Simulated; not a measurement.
# Si2+ (quartet): r2SCANh, wB97M-V over a scan of the distance Si1–Si2, cc-pVDZ

Aim: run Si2+ (quartet) with these functionals over a scan of the distance Si1–Si2, and hold them against the top wave-function level at the same points.

The runs use an electronic-structure code, Gaussian basis; cc-pVDZ, all electrons in the functionals.

To be run: r2SCANh, wB97M-V, at 1.821 Å; 2.054 Å; 2.273 Å; 2.555 Å; 2.824 Å; 3.177 Å; 3.679 Å; 4.299 Å; 5.072 Å; 6.171 Å; 7.771 Å.

22 further runs of the same task are left out: 17 that didn't finish, 5 set aside as unsound or not needed.

**1. The system**

The geometry derives from a PBE0/def2-TZVP stationary point (not a proven minimum). One bond is set to the value named and the two fragments are kept rigid.

2 atoms, charge 1, spin multiplicity 4.

Atoms are counted from 1 here; the program's logs count them from 0.

Bond lengths: Si1–Si2 2.273 Å.

No dispersion term is added; wB97M-V holds VV10 nonlocal correlation.

The geometry shown and the zero of energy belong to the point 2.273 Å. The yardstick, FCI, and other wave-function levels (R restricted, U unrestricted, valence and pair active spaces) come from earlier runs.

**2. r2SCANh, 1.821 Å**

Input file in.yaml:

```yaml
crystal:
  periodic: [false, false, false]
  atoms:
    - {symbol: Si, position_ang: [0.000000, 0.000000, 0.000000]}
    - {symbol: Si, position_ang: [0.000000, 0.000000, 1.821000]}
basis:
  gaussian: {orbitals: cc-pVDZ}
total_charge: 1
magnetization: {spin_polarized: true, initial_magnetization: 3}
hamiltonian: {xc: {name: r2SCANh}}
```

On the command line:

```sh
$ dft run in.yaml --threads 1 --pin off --events-out ev --progress --plain --max-ram 2393MiB
```

Log:

```text
Functional definition: r2SCANh
  name "r2SCANh"
  cite "Bursch, Neugebauer, Ehlert & Grimme, J. Chem. Phys. 156, 134105 (2022) doi:10.1063/5.0086040"
  cite "Furness, Kaplan, Ning, Perdew & Sun, J. Phys. Chem. Lett. 11, 8208 (2020) doi:10.1021/acs.jpclett.0c02405"
  cite "Furness, Kaplan, Ning, Perdew & Sun, J. Phys. Chem. Lett. 11, 9248 (2020) doi:10.1021/acs.jpclett.0c03077"
  parent r2scan
  parameter a = 0.1
  parameter k0 = 0.174
  parameter k1 = 0.065
  parameter a1 = 4.9479
  exchange = (1 - a)*r2scan_x(k0 = k0, k1 = k1, a1 = a1) + a*exact_x
  correlation = r2scan_c
370 factors; integrals over basis functions are off by at most 1.2e-3 eV
mean field evaluation 1: about -15738.4901 eV, gradient 9.5e0 eV
mean field evaluation 2: about -15739.0468 eV, gradient 5.7e0 eV
mean field evaluation 4: about -15739.3604 eV, gradient 2.3e-1 eV
mean field evaluation 8: about -15739.4014 eV, gradient 7.7e-3 eV
mean field evaluation 16: about -15739.2262 eV, gradient 1.4e0 eV
mean field -15739.40141969 eV, -578.4123336242 hartree, gradient 7.3e-6 eV, S^2 3.750661; 1 other end points of the search recorded, 0 dependent functions left out
reference -15739.40142820 eV, -578.4123339369 hartree; 15, 12 occupied and 21, 24 virtual orbitals, 370 factors
Total energy: -15739.40142820 eV, -578.4123339369 hartree
```

It took 2 s on 1 thread of Arm Neoverse V2, shared host.

From the report: ⟨S²⟩ of the determinant 3.751 (pure quartet: 3.75).

**3. r2SCANh, 2.054 Å**

in.yaml: that of step 2 with these lines changed.

```diff
@@ -4,3 +4,3 @@
     - {symbol: Si, position_ang: [0.000000, 0.000000, 0.000000]}
-    - {symbol: Si, position_ang: [0.000000, 0.000000, 1.821000]}
+    - {symbol: Si, position_ang: [0.000000, 0.000000, 2.054000]}
 basis:
```

Same command.

Log, cut to the lines that bear on the results:

```text
Functional definition: r2SCANh
  name "r2SCANh"
  cite "Bursch, Neugebauer, Ehlert & Grimme, J. Chem. Phys. 156, 134105 (2022) doi:10.1063/5.0086040"
  cite "Furness, Kaplan, Ning, Perdew & Sun, J. Phys. Chem. Lett. 11, 8208 (2020) doi:10.1021/acs.jpclett.0c02405"
  cite "Furness, Kaplan, Ning, Perdew & Sun, J. Phys. Chem. Lett. 11, 9248 (2020) doi:10.1021/acs.jpclett.0c03077"
  parent r2scan
[...]
370 factors; integrals over basis functions are off by at most 9.8e-4 eV
[...]
mean field -15741.45369849 eV, -578.4877534790 hartree, gradient 1.1e-5 eV, S^2 3.750716; 0 other end points of the search recorded, 0 dependent functions left out
reference -15741.45370720 eV, -578.4877537989 hartree; 15, 12 occupied and 21, 24 virtual orbitals, 370 factors
Total energy: -15741.45370720 eV, -578.4877537989 hartree
```

Run time: 1.8 s. Hardware: 1 thread of Arm Neoverse V2, shared host.

From the report: ⟨S²⟩ of the determinant 3.751 (pure quartet: 3.75).

**4. r2SCANh, 2.273 Å**

in.yaml: that of step 3 with these lines changed.

```diff
@@ -4,3 +4,3 @@
     - {symbol: Si, position_ang: [0.000000, 0.000000, 0.000000]}
-    - {symbol: Si, position_ang: [0.000000, 0.000000, 2.054000]}
+    - {symbol: Si, position_ang: [0.000000, 0.000000, 2.272600]}
 basis:
```

Same command.

Log, cut to the lines that bear on the results:

```text
Functional definition: r2SCANh
  name "r2SCANh"
  cite "Bursch, Neugebauer, Ehlert & Grimme, J. Chem. Phys. 156, 134105 (2022) doi:10.1063/5.0086040"
  cite "Furness, Kaplan, Ning, Perdew & Sun, J. Phys. Chem. Lett. 11, 8208 (2020) doi:10.1021/acs.jpclett.0c02405"
  cite "Furness, Kaplan, Ning, Perdew & Sun, J. Phys. Chem. Lett. 11, 9248 (2020) doi:10.1021/acs.jpclett.0c03077"
  parent r2scan
[...]
370 factors; integrals over basis functions are off by at most 9.4e-4 eV
[...]
mean field -15741.89247578 eV, -578.5038782470 hartree, gradient 2.1e-5 eV, S^2 3.750917; 0 other end points of the search recorded, 0 dependent functions left out
reference -15741.89248469 eV, -578.5038785743 hartree; 15, 12 occupied and 21, 24 virtual orbitals, 370 factors
Total energy: -15741.89248469 eV, -578.5038785743 hartree
```

It took 1.9 s on 1 thread of Arm Neoverse V2, shared host.

From the report: ⟨S²⟩ of the determinant 3.751 (pure quartet: 3.75).

**5. r2SCANh, 2.555 Å**

in.yaml: that of step 4 with these lines changed.

```diff
@@ -4,3 +4,3 @@
     - {symbol: Si, position_ang: [0.000000, 0.000000, 0.000000]}
-    - {symbol: Si, position_ang: [0.000000, 0.000000, 2.272600]}
+    - {symbol: Si, position_ang: [0.000000, 0.000000, 2.555000]}
 basis:
```

The command is unchanged.

Log, cut to the lines that bear on the results:

```text
Functional definition: r2SCANh
  name "r2SCANh"
  cite "Bursch, Neugebauer, Ehlert & Grimme, J. Chem. Phys. 156, 134105 (2022) doi:10.1063/5.0086040"
  cite "Furness, Kaplan, Ning, Perdew & Sun, J. Phys. Chem. Lett. 11, 8208 (2020) doi:10.1021/acs.jpclett.0c02405"
  cite "Furness, Kaplan, Ning, Perdew & Sun, J. Phys. Chem. Lett. 11, 9248 (2020) doi:10.1021/acs.jpclett.0c03077"
  parent r2scan
[...]
370 factors; integrals over basis functions are off by at most 1.3e-3 eV
[...]
mean field -15741.61800343 eV, -578.4937915741 hartree, gradient 5.9e-6 eV, S^2 3.751338; 1 other end points of the search recorded, 0 dependent functions left out
reference -15741.61801256 eV, -578.4937919097 hartree; 15, 12 occupied and 21, 24 virtual orbitals, 370 factors
Total energy: -15741.61801256 eV, -578.4937919097 hartree
```

It took 1.8 s on 1 thread of Arm Neoverse V2, shared host.

From the report: ⟨S²⟩ of the determinant 3.751 (pure quartet: 3.75).

From 2.273 Å: +26.5 kJ/mol.

**6. r2SCANh, 2.824 Å**

in.yaml: that of step 5 with these lines changed.

```diff
@@ -4,3 +4,3 @@
     - {symbol: Si, position_ang: [0.000000, 0.000000, 0.000000]}
-    - {symbol: Si, position_ang: [0.000000, 0.000000, 2.555000]}
+    - {symbol: Si, position_ang: [0.000000, 0.000000, 2.824000]}
 basis:
```

Launched as before.

Log, cut to the lines that bear on the results:

```text
Functional definition: r2SCANh
  name "r2SCANh"
  cite "Bursch, Neugebauer, Ehlert & Grimme, J. Chem. Phys. 156, 134105 (2022) doi:10.1063/5.0086040"
  cite "Furness, Kaplan, Ning, Perdew & Sun, J. Phys. Chem. Lett. 11, 8208 (2020) doi:10.1021/acs.jpclett.0c02405"
  cite "Furness, Kaplan, Ning, Perdew & Sun, J. Phys. Chem. Lett. 11, 9248 (2020) doi:10.1021/acs.jpclett.0c03077"
  parent r2scan
[...]
370 factors; integrals over basis functions are off by at most 1.2e-3 eV
[...]
mean field -15741.09137766 eV, -578.4744384341 hartree, gradient 1.1e-6 eV, S^2 3.751824; 1 other end points of the search recorded, 0 dependent functions left out
reference -15741.09138701 eV, -578.4744387777 hartree; 15, 12 occupied and 21, 24 virtual orbitals, 370 factors
Total energy: -15741.09138701 eV, -578.4744387777 hartree
```

Run time: 2.1 s. Hardware: 1 thread of Arm Neoverse V2, shared host.

From the report: ⟨S²⟩ of the determinant 3.752 (pure quartet: 3.75).

From 2.273 Å: +77.3 kJ/mol.

**7. r2SCANh, 3.177 Å**

in.yaml: that of step 6 with these lines changed.

```diff
@@ -4,3 +4,3 @@
     - {symbol: Si, position_ang: [0.000000, 0.000000, 0.000000]}
-    - {symbol: Si, position_ang: [0.000000, 0.000000, 2.824000]}
+    - {symbol: Si, position_ang: [0.000000, 0.000000, 3.177000]}
 basis:
```

The command is unchanged.

Log, cut to the lines that bear on the results:

```text
Functional definition: r2SCANh
  name "r2SCANh"
  cite "Bursch, Neugebauer, Ehlert & Grimme, J. Chem. Phys. 156, 134105 (2022) doi:10.1063/5.0086040"
  cite "Furness, Kaplan, Ning, Perdew & Sun, J. Phys. Chem. Lett. 11, 8208 (2020) doi:10.1021/acs.jpclett.0c02405"
  cite "Furness, Kaplan, Ning, Perdew & Sun, J. Phys. Chem. Lett. 11, 9248 (2020) doi:10.1021/acs.jpclett.0c03077"
  parent r2scan
[...]
370 factors; integrals over basis functions are off by at most 1.1e-3 eV
[...]
mean field -15740.42607802 eV, -578.4499891232 hartree, gradient 1.5e-5 eV, S^2 3.756845; 18 other end points of the search recorded, 0 dependent functions left out
reference -15740.42608772 eV, -578.4499894798 hartree; 15, 12 occupied and 21, 24 virtual orbitals, 370 factors
Total energy: -15740.42608772 eV, -578.4499894798 hartree
```

Wall time 9 s (1 thread of Arm Neoverse V2, shared host).

From the report: ⟨S²⟩ of the determinant 3.757 (pure quartet: 3.75).

From 2.273 Å: +141.5 kJ/mol.

**8. r2SCANh, 3.679 Å**

in.yaml: that of step 7 with these lines changed.

```diff
@@ -4,3 +4,3 @@
     - {symbol: Si, position_ang: [0.000000, 0.000000, 0.000000]}
-    - {symbol: Si, position_ang: [0.000000, 0.000000, 3.177000]}
+    - {symbol: Si, position_ang: [0.000000, 0.000000, 3.679000]}
 basis:
```

Same command.

Log, cut to the lines that bear on the results:

```text
Functional definition: r2SCANh
  name "r2SCANh"
  cite "Bursch, Neugebauer, Ehlert & Grimme, J. Chem. Phys. 156, 134105 (2022) doi:10.1063/5.0086040"
  cite "Furness, Kaplan, Ning, Perdew & Sun, J. Phys. Chem. Lett. 11, 8208 (2020) doi:10.1021/acs.jpclett.0c02405"
  cite "Furness, Kaplan, Ning, Perdew & Sun, J. Phys. Chem. Lett. 11, 9248 (2020) doi:10.1021/acs.jpclett.0c03077"
  parent r2scan
[...]
370 factors; integrals over basis functions are off by at most 5.1e-4 eV
[...]
mean field -15739.90508520 eV, -578.4308429901 hartree, gradient 9.7e-6 eV, S^2 3.762317; 24 other end points of the search recorded, 0 dependent functions left out
reference -15739.90509563 eV, -578.4308433736 hartree; 15, 12 occupied and 21, 24 virtual orbitals, 370 factors
Total energy: -15739.90509563 eV, -578.4308433736 hartree
```

Run time: 16 s. Hardware: 1 thread of Arm Neoverse V2, shared host.

From the report: ⟨S²⟩ of the determinant 3.762 (pure quartet: 3.75).

From 2.273 Å: +191.8 kJ/mol.

**9. r2SCANh, 4.299 Å**

in.yaml: that of step 8 with these lines changed.

```diff
@@ -4,3 +4,3 @@
     - {symbol: Si, position_ang: [0.000000, 0.000000, 0.000000]}
-    - {symbol: Si, position_ang: [0.000000, 0.000000, 3.679000]}
+    - {symbol: Si, position_ang: [0.000000, 0.000000, 4.299000]}
 basis:
```

The command is unchanged.

Log, cut to the lines that bear on the results:

```text
Functional definition: r2SCANh
  name "r2SCANh"
  cite "Bursch, Neugebauer, Ehlert & Grimme, J. Chem. Phys. 156, 134105 (2022) doi:10.1063/5.0086040"
  cite "Furness, Kaplan, Ning, Perdew & Sun, J. Phys. Chem. Lett. 11, 8208 (2020) doi:10.1021/acs.jpclett.0c02405"
  cite "Furness, Kaplan, Ning, Perdew & Sun, J. Phys. Chem. Lett. 11, 9248 (2020) doi:10.1021/acs.jpclett.0c03077"
  parent r2scan
[...]
370 factors; integrals over basis functions are off by at most 2.0e-4 eV
[...]
mean field -15739.57198980 eV, -578.4186019600 hartree, gradient 1.4e-6 eV, S^2 3.762481; 14 other end points of the search recorded, 0 dependent functions left out
reference -15739.57200065 eV, -578.4186023588 hartree; 15, 12 occupied and 21, 24 virtual orbitals, 370 factors
Total energy: -15739.57200065 eV, -578.4186023588 hartree
```

It took 22 s on 1 thread of Arm Neoverse V2, shared host.

From the report: ⟨S²⟩ of the determinant 3.762 (pure quartet: 3.75).

From 2.273 Å: +223.9 kJ/mol.

**10. r2SCANh, 5.072 Å**

in.yaml: that of step 9 with these lines changed.

```diff
@@ -4,3 +4,3 @@
     - {symbol: Si, position_ang: [0.000000, 0.000000, 0.000000]}
-    - {symbol: Si, position_ang: [0.000000, 0.000000, 4.299000]}
+    - {symbol: Si, position_ang: [0.000000, 0.000000, 5.072000]}
 basis:
```

Same command.

Log, cut to the lines that bear on the results:

```text
Functional definition: r2SCANh
  name "r2SCANh"
  cite "Bursch, Neugebauer, Ehlert & Grimme, J. Chem. Phys. 156, 134105 (2022) doi:10.1063/5.0086040"
  cite "Furness, Kaplan, Ning, Perdew & Sun, J. Phys. Chem. Lett. 11, 8208 (2020) doi:10.1021/acs.jpclett.0c02405"
  cite "Furness, Kaplan, Ning, Perdew & Sun, J. Phys. Chem. Lett. 11, 9248 (2020) doi:10.1021/acs.jpclett.0c03077"
  parent r2scan
[...]
370 factors; integrals over basis functions are off by at most 3.3e-4 eV
[...]
mean field -15739.37800874 eV, -578.4114732876 hartree, gradient 1.0e-6 eV, S^2 3.762100; 29 other end points of the search recorded, 0 dependent functions left out
reference -15739.37802029 eV, -578.4114737122 hartree; 15, 12 occupied and 21, 24 virtual orbitals, 370 factors
Total energy: -15739.37802029 eV, -578.4114737122 hartree
```

It took 55 s on 1 thread of Arm Neoverse V2, shared host.

From the report: ⟨S²⟩ of the determinant 3.762 (pure quartet: 3.75).

From 2.273 Å: +242.6 kJ/mol.

**11. r2SCANh, 6.171 Å**

in.yaml: that of step 10 with these lines changed.

```diff
@@ -4,3 +4,3 @@
     - {symbol: Si, position_ang: [0.000000, 0.000000, 0.000000]}
-    - {symbol: Si, position_ang: [0.000000, 0.000000, 5.072000]}
+    - {symbol: Si, position_ang: [0.000000, 0.000000, 6.171000]}
 basis:
```

Launched as before.

Log, cut to the lines that bear on the results:

```text
Functional definition: r2SCANh
  name "r2SCANh"
  cite "Bursch, Neugebauer, Ehlert & Grimme, J. Chem. Phys. 156, 134105 (2022) doi:10.1063/5.0086040"
  cite "Furness, Kaplan, Ning, Perdew & Sun, J. Phys. Chem. Lett. 11, 8208 (2020) doi:10.1021/acs.jpclett.0c02405"
  cite "Furness, Kaplan, Ning, Perdew & Sun, J. Phys. Chem. Lett. 11, 9248 (2020) doi:10.1021/acs.jpclett.0c03077"
  parent r2scan
[...]
370 factors; integrals over basis functions are off by at most 2.1e-4 eV
[...]
mean field -15739.32624036 eV, -578.4095708346 hartree, gradient 1.5e-6 eV, S^2 3.761986; 25 other end points of the search recorded, 0 dependent functions left out
reference -15739.32625298 eV, -578.4095712986 hartree; 15, 12 occupied and 21, 24 virtual orbitals, 370 factors
Total energy: -15739.32625298 eV, -578.4095712986 hartree
```

Run time: 56 s. Hardware: 1 thread of Arm Neoverse V2, shared host.

From the report: ⟨S²⟩ of the determinant 3.762 (pure quartet: 3.75).

From 2.273 Å: +247.6 kJ/mol.

**12. r2SCANh, 7.771 Å**

in.yaml: that of step 11 with these lines changed.

```diff
@@ -4,3 +4,3 @@
     - {symbol: Si, position_ang: [0.000000, 0.000000, 0.000000]}
-    - {symbol: Si, position_ang: [0.000000, 0.000000, 6.171000]}
+    - {symbol: Si, position_ang: [0.000000, 0.000000, 7.771000]}
 basis:
```

Launched as before.

Log, cut to the lines that bear on the results:

```text
Functional definition: r2SCANh
  name "r2SCANh"
  cite "Bursch, Neugebauer, Ehlert & Grimme, J. Chem. Phys. 156, 134105 (2022) doi:10.1063/5.0086040"
  cite "Furness, Kaplan, Ning, Perdew & Sun, J. Phys. Chem. Lett. 11, 8208 (2020) doi:10.1021/acs.jpclett.0c02405"
  cite "Furness, Kaplan, Ning, Perdew & Sun, J. Phys. Chem. Lett. 11, 9248 (2020) doi:10.1021/acs.jpclett.0c03077"
  parent r2scan
[...]
370 factors; integrals over basis functions are off by at most 9.6e-5 eV
[...]
mean field -15739.39512609 eV, -578.4121023385 hartree, gradient 7.0e-8 eV, S^2 3.761959; 8 other end points of the search recorded, 0 dependent functions left out
reference -15739.39513982 eV, -578.4121028432 hartree; 15, 12 occupied and 21, 24 virtual orbitals, 370 factors
Total energy: -15739.39513982 eV, -578.4121028432 hartree
```

It took 28 s on 1 thread of Arm Neoverse V2, shared host.

From the report: ⟨S²⟩ of the determinant 3.762 (pure quartet: 3.75).

From 2.273 Å: +241.0 kJ/mol.

**13. wB97M-V, 1.821 Å**

Input file in.yaml:

```yaml
crystal:
  periodic: [false, false, false]
  atoms:
    - {symbol: Si, position_ang: [0.000000, 0.000000, 0.000000]}
    - {symbol: Si, position_ang: [0.000000, 0.000000, 1.821000]}
basis:
  gaussian: {orbitals: cc-pVDZ}
total_charge: 1
magnetization: {spin_polarized: true, initial_magnetization: 3}
hamiltonian: {xc: {name: wB97M-V}}
output: {orbitals: {seedname: orbitals}}
```

Same command.

Log, cut to the lines that bear on the results:

```text
Functional definition: wB97M-V
  name "wB97M-V"
  cite "Mardirossian & Head-Gordon, J. Chem. Phys. 144, 214110 (2016) doi:10.1063/1.4952647"
  cite "Becke, J. Chem. Phys. 107, 8554 (1997) doi:10.1063/1.475007"
  cite "Vydrov & Van Voorhis, J. Chem. Phys. 133, 244103 (2010) doi:10.1063/1.3521275"
  # Of w^i u^j: cxij and so on, Table III.
[...]
  gx(w, u) = 1 - cx + cx01*u + cx10*w
  gss(w, u) = css00 + css04*u^4 + css10*w + css20*w^2 + css43*w^4*u^3
  gos(w, u) = cos00 + cos10*w + (cos20 + cos21*u)*w^2 + (cos60 + cos61*u)*w^6
[...]
      + integral(e_c_pw_mod_opposite_spin*gos(b97_w_opposite, b97_u_opposite)) + vv10(b, c)
370 factors; integrals over basis functions are off by at most 1.2e-3 eV
126 factors; integrals over basis functions are off by at most 1.5e-5 eV
[...]
mean field -15740.24416376 eV, -578.4433038974 hartree, gradient 7.2e-5 eV, S^2 3.751158; 0 other end points of the search recorded, 0 dependent functions left out
reference -15740.24419159 eV, -578.4433049203 hartree; 15, 12 occupied and 21, 24 virtual orbitals, 370 factors
Total energy: -15740.24419159 eV, -578.4433049203 hartree
```

Wall time 3.5 s (1 thread of Arm Neoverse V2, shared host).

From the report: ⟨S²⟩ of the determinant 3.751 (pure quartet: 3.75).

**14. wB97M-V, 2.054 Å**

Input file in.yaml:

```yaml
crystal:
  periodic: [false, false, false]
  atoms:
    - {symbol: Si, position_ang: [0.000000, 0.000000, 0.000000]}
    - {symbol: Si, position_ang: [0.000000, 0.000000, 2.054000]}
basis:
  gaussian: {orbitals: cc-pVDZ}
total_charge: 1
magnetization: {spin_polarized: true, initial_magnetization: 3}
hamiltonian: {xc: {name: wB97M-V}}
output: {forces: true, orbitals: {seedname: orbitals}}
```

Launched as before.

Log, cut to the lines that bear on the results:

```text
Functional definition: wB97M-V
  name "wB97M-V"
  cite "Mardirossian & Head-Gordon, J. Chem. Phys. 144, 214110 (2016) doi:10.1063/1.4952647"
  cite "Becke, J. Chem. Phys. 107, 8554 (1997) doi:10.1063/1.475007"
  cite "Vydrov & Van Voorhis, J. Chem. Phys. 133, 244103 (2010) doi:10.1063/1.3521275"
  # Of w^i u^j: cxij and so on, Table III.
[...]
  gx(w, u) = 1 - cx + cx01*u + cx10*w
  gss(w, u) = css00 + css04*u^4 + css10*w + css20*w^2 + css43*w^4*u^3
  gos(w, u) = cos00 + cos10*w + (cos20 + cos21*u)*w^2 + (cos60 + cos61*u)*w^6
[...]
      + integral(e_c_pw_mod_opposite_spin*gos(b97_w_opposite, b97_u_opposite)) + vv10(b, c)
370 factors; integrals over basis functions are off by at most 9.8e-4 eV
126 factors; integrals over basis functions are off by at most 9.8e-6 eV
[...]
mean field -15742.28002875 eV, -578.5181205560 hartree, gradient 7.7e-6 eV, S^2 3.751700; 0 other end points of the search recorded, 0 dependent functions left out
[...]
reference -15742.28005691 eV, -578.5181215907 hartree; 15, 12 occupied and 21, 24 virtual orbitals, 370 factors
Total energy: -15742.28005691 eV, -578.5181215907 hartree
Atom 0 at     0.000000     0.000000     0.000000 Å, force     0.000000    -0.000000    -4.361147 eV/Å
Atom 1 at     0.000000     0.000000     2.054000 Å, force    -0.000000     0.000000     4.361147 eV/Å
Dipole moment:     0.000000     0.000000     0.000000 e Å
```

Run time: 3.8 s. Hardware: 1 thread of Arm Neoverse V2, shared host.

From the report: ⟨S²⟩ of the determinant 3.752 (pure quartet: 3.75).

**15. wB97M-V, 2.273 Å**

Input file in.yaml:

```yaml
crystal:
  periodic: [false, false, false]
  atoms:
    - {symbol: Si, position_ang: [0.000000, 0.000000, 0.000000]}
    - {symbol: Si, position_ang: [0.000000, 0.000000, 2.272600]}
basis:
  gaussian: {orbitals: cc-pVDZ}
total_charge: 1
magnetization: {spin_polarized: true, initial_magnetization: 3}
hamiltonian: {xc: {name: wB97M-V}}
output: {orbitals: {seedname: orbitals}}
```

Same command.

Log, cut to the lines that bear on the results:

```text
Functional definition: wB97M-V
  name "wB97M-V"
  cite "Mardirossian & Head-Gordon, J. Chem. Phys. 144, 214110 (2016) doi:10.1063/1.4952647"
  cite "Becke, J. Chem. Phys. 107, 8554 (1997) doi:10.1063/1.475007"
  cite "Vydrov & Van Voorhis, J. Chem. Phys. 133, 244103 (2010) doi:10.1063/1.3521275"
  # Of w^i u^j: cxij and so on, Table III.
[...]
  gx(w, u) = 1 - cx + cx01*u + cx10*w
  gss(w, u) = css00 + css04*u^4 + css10*w + css20*w^2 + css43*w^4*u^3
  gos(w, u) = cos00 + cos10*w + (cos20 + cos21*u)*w^2 + (cos60 + cos61*u)*w^6
[...]
      + integral(e_c_pw_mod_opposite_spin*gos(b97_w_opposite, b97_u_opposite)) + vv10(b, c)
370 factors; integrals over basis functions are off by at most 9.4e-4 eV
126 factors; integrals over basis functions are off by at most 9.9e-6 eV
[...]
mean field -15742.71391990 eV, -578.5340657615 hartree, gradient 5.5e-5 eV, S^2 3.752311; 0 other end points of the search recorded, 0 dependent functions left out
reference -15742.71394838 eV, -578.5340668081 hartree; 15, 12 occupied and 21, 24 virtual orbitals, 370 factors
Total energy: -15742.71394838 eV, -578.5340668081 hartree
```

Run time: 3.3 s. Hardware: 1 thread of Arm Neoverse V2, shared host.

From the report: ⟨S²⟩ of the determinant 3.752 (pure quartet: 3.75).

(Part 1 of 2 ends here.)
